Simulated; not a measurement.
Bi$_{2}$Se$_{3}$ (R-3m): measured values beside static-lattice DFT from the program (plane waves, PAW), each functional on its own relaxed cell.

Basis and source of the measured values:
- a, c: temperature not stated; as given in Xin Luo, Michael B. Sullivan, Su Ying Quek, Physical Review B (2012), arXiv:1308.1523
- gap: temperature not stated; as given in Sudong Park, Byungki Ryu, Journal of the Korean Physical Society (2016), arXiv:1610.06451
- ΔH_f: room temperature; 298 K; as given in Amanda Wang, Ryan Kingsbury, Matthew McDermott et al., Scientific Reports (2021), doi:10.1038/s41598-021-94550-5

```tsv
quantity	measured	LDA	r²SCAN+D4
a (Å)	4.143	4.104	…
c (Å)	28.636	27.937	…
gap (eV)	0.30	0.00	…
ΔH_f (eV/atom)	-0.29	-0.36	…
```

Q: Some entries are withheld; supply them.

A: 
- a (Å), r²SCAN+D4: 4.149
- c (Å), r²SCAN+D4: 29.480
- gap (eV), r²SCAN+D4: 0.68
- ΔH_f (eV/atom), r²SCAN+D4: -0.44

Where the basis is not the static lattice, differences also hold thermal and zero-point effects, which the calculations leave out.

Weakly bound layers, chains or molecules computed without a dispersion correction, so cells and soft constants are ill determined: Bi2Se3, R-3m (Bi on 6c, Se on 3a, Se on 6c) with LDA. All cells were relaxed under the symmetry of their starts (and spin orders); stability against distortions was not tested throughout. Spin–orbit coupling is left out wherever it is not named.

Potentials: the later of the program's two PAW sets.

The program is a plane-wave DFT code.

Formation energies count from the lowest solids of the elements computed at the same level, not from gases.
